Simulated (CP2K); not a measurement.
# HF/3-21G run of C2H3Cl (SMILES C=CCl)

What is the energy change on altering one bond length of C2H3Cl at HF/3-21G? 

The results are computed with CP2K 2026.2.

7 further runs of the same task are left out: 3 that didn't finish, 4 set aside as unsound or not needed.

**What was measured.**

NIST CCCBDB quotes, for the gas: dipole moment 1.45 D.

The runs below are set against these values where they give the same quantity.

### Step 1. Starting point

C2H3Cl: 6 atoms, total charge 0, spin state singlet. SMILES: `C=CCl`. The shape is that of a PBE0-D4/def2-TZVP optimisation.

Bond lengths: C1–C2 1.320 Å, C2–Cl3 1.721 Å, C1–H4 1.083 Å, C1–H5 1.083 Å, C2–H6 1.083 Å. Angles: C1–C2–Cl3 123.5°, C1–C2–H6 123.6°, Cl3–C2–H6 112.9°, C2–C1–H4 122.1°, C2–C1–H5 119.4°, H4–C1–H5 118.4°.

### Step 2. The energy at HF/3-21G

Contents of qs.inp:

```
&GLOBAL
  PROJECT qs
  RUN_TYPE ENERGY
  PRINT_LEVEL MEDIUM
&END GLOBAL

&FORCE_EVAL
  METHOD QS
  &DFT
    BASIS_SET_FILE_NAME ./3_21g.basis
    POTENTIAL_FILE_NAME POTENTIAL
    &QS
      METHOD GAPW
      EPS_DEFAULT 1.0E-10
    &END QS
    # real-space grids
    &MGRID
      CUTOFF 280
      REL_CUTOFF 50
      NGRIDS 4
    &END MGRID
    &POISSON
      PERIODIC NONE
      POISSON_SOLVER MULTIPOLE
    &END POISSON
    &SCF
      SCF_GUESS ATOMIC
      EPS_SCF 1.0E-07
      MAX_SCF 100
      ADDED_MOS 3
      &DIAGONALIZATION
        ALGORITHM STANDARD
      &END DIAGONALIZATION
      &MIXING
        METHOD DIRECT_P_MIXING
        ALPHA 0.4
      &END MIXING
    &END SCF
    &XC
      &XC_FUNCTIONAL NONE
      &END XC_FUNCTIONAL
      &HF
        FRACTION 1
        &SCREENING
          EPS_SCHWARZ 1.0E-10
        &END SCREENING
        &MEMORY
          MAX_MEMORY 1050
        &END MEMORY
      &END HF
    &END XC
    # extra output
    &PRINT
      &MOMENTS
        PERIODIC F
        REFERENCE COM
        MAX_MOMENT 1
      &END MOMENTS
      &MO ON
        ENERGIES T
        OCCUPATION_NUMBERS T
        NDIGITS 6
        &EACH
          QS_SCF 0
        &END EACH
        ADD_LAST NUMERIC
      &END MO
      &LOWDIN ON
      &END LOWDIN
      &HIRSHFELD OFF
      &END HIRSHFELD
    &END PRINT
  &END DFT
  # structure
  &SUBSYS
    &CELL
      ABC 8.8 9.8 9.2
      PERIODIC NONE
    &END CELL
    &COORD
      C     -0.461860     0.202020    -0.539180
      C      0.378470    -0.011560     0.455830
      Cl     0.897380    -1.579540     0.939640
      H     -0.883050    -0.607730    -1.121290
      H     -0.744690     1.217510    -0.788270
      H      0.813760     0.779300     1.053260
    &END COORD
    &TOPOLOGY
      &CENTER_COORDINATES
      &END CENTER_COORDINATES
    &END TOPOLOGY
    &KIND C
      BASIS_SET 3-21G
      POTENTIAL ALL
      LEBEDEV_GRID 194
      RADIAL_GRID 100
    &END KIND
    &KIND Cl
      BASIS_SET 3-21G
      POTENTIAL ALL
      LEBEDEV_GRID 194
      RADIAL_GRID 100
    &END KIND
    &KIND H
      BASIS_SET 3-21G
      POTENTIAL ALL
      LEBEDEV_GRID 194
      RADIAL_GRID 100
    &END KIND
  &END SUBSYS
&END FORCE_EVAL
```

Started as:

```bash
$ OMP_NUM_THREADS=1 cp2k.psmp -i qs.inp > qs.out 2>&1
```

The log of the run:

```text
CP2K| version string:                                       CP2K version 2026.2
[...]
 GLOBAL| Method name                                                        CP2K
[...]
 GLOBAL| Run type                                                         ENERGY
[...]
 DFT| Spin restricted Kohn-Sham (RKS) calculation                            RKS
 DFT| Multiplicity                                                             1
[...]
 DFT| Charge                                                                   0
[...]
 QS| Method:                                                                GAPW
[...]
 QS| Density cutoff [a.u.]:                                                140.0
[...]
 QS| Relative density cutoff [a.u.]:                                        25.0
[...]
                             - Atoms:                                          6
[...]
                             - Spherical basis functions:                     37
[...]
 Number of electrons:                                                         32
[...]
     1 P_Mix/Diag. 0.40E+00    0.5     0.53388650      -535.1387265231 -5.35E+02
[...]
    18 DIIS/Diag.  0.71E-07    0.2     0.00000003      -534.3111737989 -5.68E-13
  *** SCF run converged in    18 steps ***
[...]
  Overlap energy of the core charge distribution:               0.00000941534344
  Self energy of the core charge distribution:               -261.29934151141987
  Core Hamiltonian energy:                                   -276.33232753673360
  Hartree energy:                                              80.06670156812588
  Exchange-correlation energy:                                  0.00000000000000
  Hartree-Fock Exchange energy:                               -38.88062455616729
[...]
                     Mulliken Population Analysis
 #  Atom  Element  Kind  Atomic population                           Net charge
       1     C        1          6.377100                             -0.377100
       2     C        1          6.500152                             -0.500152
       3     Cl       2         16.899385                              0.100615
       4     H        3          0.752586                              0.247414
       5     H        3          0.757907                              0.242093
       6     H        3          0.712870                              0.287130
 # Total charge                             32.000000                  0.000000
[...]
  Dipole moment [Debye]
    X= -0.7715383E+00 Y=  0.1828412E+01 Z= -0.7642517E+00  Total=      2.1266035
 ENERGY| Total FORCE_EVAL ( QS ) energy [hartree]           -534.311173798864274
[...]
```

It took 3.9 s on 1 thread of Arm Neoverse V2, shared host; peak memory 0.43 GiB.

### Step 3. The distorted shape at the same level

Contents of gas.inp:

```
&GLOBAL
 PROJECT gas
 RUN_TYPE ENERGY
 PRINT_LEVEL MEDIUM
&END GLOBAL

&FORCE_EVAL
 METHOD QS
 &DFT
  BASIS_SET_FILE_NAME ./3_21g.basis
  POTENTIAL_FILE_NAME POTENTIAL
  CHARGE 0
  MULTIPLICITY 1
  &QS
   METHOD GAPW
   EPS_DEFAULT 1.0E-10
  &END QS
  &MGRID
   CUTOFF 280
   REL_CUTOFF 50
   NGRIDS 4
  &END MGRID
  &POISSON
   PERIODIC NONE
   POISSON_SOLVER MULTIPOLE
  &END POISSON
  &SCF
   SCF_GUESS ATOMIC
   EPS_SCF 1.0E-06
   MAX_SCF 40
   &OT ON
    MINIMIZER DIIS
    PRECONDITIONER FULL_ALL
   &END OT
   &OUTER_SCF
    EPS_SCF 1.0E-06
    MAX_SCF 10
   &END OUTER_SCF
  &END SCF
  &XC
   &XC_FUNCTIONAL NONE
   &END XC_FUNCTIONAL
   &HF
    FRACTION 1
    &SCREENING
     EPS_SCHWARZ 1.0E-10
     SCREEN_ON_INITIAL_P F
    &END SCREENING
    &INTERACTION_POTENTIAL
     POTENTIAL_TYPE COULOMB
    &END INTERACTION_POTENTIAL
    &MEMORY
     MAX_MEMORY 1050
    &END MEMORY
   &END HF
  &END XC
  &PRINT
   &MOMENTS
    PERIODIC F
    REFERENCE COM
    MAX_MOMENT 1
   &END MOMENTS
   &MO_CUBES
    NLUMO 5
    NHOMO -1
    WRITE_CUBE F
   &END MO_CUBES
   &LOWDIN ON
   &END LOWDIN
   &HIRSHFELD OFF
   &END HIRSHFELD
  &END PRINT
 &END DFT
 &SUBSYS
  &CELL
   ABC [angstrom] 8.8 9.8 9.3
   PERIODIC NONE
  &END CELL
  &COORD
   SCALED T
   C    0.45029250   0.53908520   0.45037704
   C    0.54578455   0.51729133   0.55736737
   Cl   0.60475159   0.35729337   0.60938995
   H    0.39524841   0.44405969   0.37839285
   H    0.41815273   0.64270663   0.42359317
   H    0.59524932   0.59799133   0.62160715
  &END COORD
  &KIND C
   BASIS_SET 3-21G
   POTENTIAL ALL
   LEBEDEV_GRID 194
   RADIAL_GRID 100
  &END KIND
  &KIND Cl
   BASIS_SET 3-21G
   POTENTIAL ALL
   LEBEDEV_GRID 194
   RADIAL_GRID 100
  &END KIND
  &KIND H
   BASIS_SET 3-21G
   POTENTIAL ALL
   LEBEDEV_GRID 194
   RADIAL_GRID 100
  &END KIND
 &END SUBSYS
&END FORCE_EVAL
```

Started as:

```bash
$ OMP_NUM_THREADS=1 cp2k.psmp -i gas.inp > gas.out 2>&1
```

The log of the run:

```text
CP2K| version string:                                       CP2K version 2026.2
[...]
 GLOBAL| Method name                                                        CP2K
[...]
 GLOBAL| Run type                                                         ENERGY
[...]
 DFT| Spin restricted Kohn-Sham (RKS) calculation                            RKS
 DFT| Multiplicity                                                             1
[...]
 DFT| Charge                                                                   0
[...]
 QS| Method:                                                                GAPW
[...]
 QS| Density cutoff [a.u.]:                                                140.0
[...]
 QS| Relative density cutoff [a.u.]:                                        25.0
[...]
                             - Atoms:                                          6
[...]
                             - Spherical basis functions:                     37
[...]
 Number of electrons:                                                         32
[...]
     1 OT DIIS     0.15E+00    0.5     0.56624472      -511.0269754284 -5.11E+02
[...]
    16 OT DIIS     0.15E+00    0.2     0.00000034      -534.2953532187 -2.01E-10
  *** SCF run converged in    16 steps ***
[...]
  Overlap energy of the core charge distribution:               0.00000836479908
  Self energy of the core charge distribution:               -261.29934151141987
  Core Hamiltonian energy:                                   -276.48262805155105
  Hartree energy:                                              80.18929081292788
  Exchange-correlation energy:                                  0.00000000000000
  Hartree-Fock Exchange energy:                               -38.82134128184261
[...]
                     Mulliken Population Analysis
 #  Atom  Element  Kind  Atomic population                           Net charge
       1     C        1          6.356891                             -0.356891
       2     C        1          6.495993                             -0.495993
       3     Cl       2         16.899632                              0.100368
       4     H        3          0.780871                              0.219129
       5     H        3          0.756298                              0.243702
       6     H        3          0.710314                              0.289686
 # Total charge                             32.000000                 -0.000000
[...]
  Dipole moment [Debye]
    X= -0.7569537E+00 Y=  0.1847078E+01 Z= -0.7448068E+00  Total=      2.1305895
[...]
 HOMO - LUMO gap [eV] :   14.550435
 ENERGY| Total FORCE_EVAL ( QS ) energy [hartree]           -534.295353218691844
[...]
```

It took 11 s on 1 thread of Arm Neoverse V2, shared host; peak memory 0.43 GiB.

### Step 4. Results

At HF/3-21G:

| quantity | value |
| --- | --- |
| first shape: total energy | -534.31117 Eh |
| first shape: dipole moment | 2.13 D |
| first shape: HOMO energy | -10.22 eV |
| first shape: LUMO energy | 4.31 eV |
| first shape: HOMO–LUMO gap | 14.53 eV |
| distorted shape: total energy | -534.29535 Eh |
| distorted shape: dipole moment | 2.13 D |
| distorted shape: HOMO energy | -10.24 eV |
| distorted shape: LUMO energy | 4.31 eV |
| distorted shape: HOMO–LUMO gap | 14.55 eV |
| energy change with the C1–H4 bond stretched from 1.083 to 1.245 Å | 0.430 eV |

What this shows: With the C1–H4 bond stretched from 1.083 to 1.245 Å the energy rises by 0.43 eV (9.9 kcal/mol). The first shape isn't relaxed at this level, so the change isn't measured from a minimum. Experiment gives 1.45 D for the dipole moment (NIST CCCBDB), so the computed value is 0.68 D (47 %) too high.
